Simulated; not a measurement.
With plane-wave PAW r²SCAN, CsBr in the CsCl type structure (Pm-3m) relaxes to a = 4.324 Å. Cs has 8 nearest neighbours from 3.74 Å (cubic); Br has 8 nearest neighbours from 3.74 Å (cubic). Its formation energy from the elements is -2.03 eV/atom, with no fitted shifts.

The Kohn–Sham gap is 5.19 eV (smallest direct gap 5.19 eV). The valence maximum lies at M and the conduction minimum at Γ. HSE06 on the same cell gives 5.60 eV. Gap from r²SCAN with spin–orbit coupling: 5.02 eV. Electrons at the band edge weigh 0.32 mₑ (isotropic). The hole mass is 0.57, 4.1, 4.1 mₑ (principal values).

The bulk modulus is 15.4 GPa. Bader charges are Cs +0.84, Br -0.84 e.

Measured, for comparison: gap (eV) 7.30 [temperature not stated; as given in arXiv:cond-mat/9809176] against 5.19 (5.02 with spin–orbit coupling); HSE06 5.60; ΔH_f (eV/atom) -2.10 [room temperature; 298 K; as given in Amanda Wang, Ryan Kingsbury, Matthew McDermott et al., Scientific Reports (2021), doi:10.1038/s41598-021-94550-5] against -2.03. The calculation is for a static lattice.

The cell was relaxed with r²SCAN under the symmetry of its start. The references are the lowest solids computed at this level, not always the standard phases. Spin–orbit coupling is left out wherever it is not named.

Potentials: the later of the program's two PAW sets.
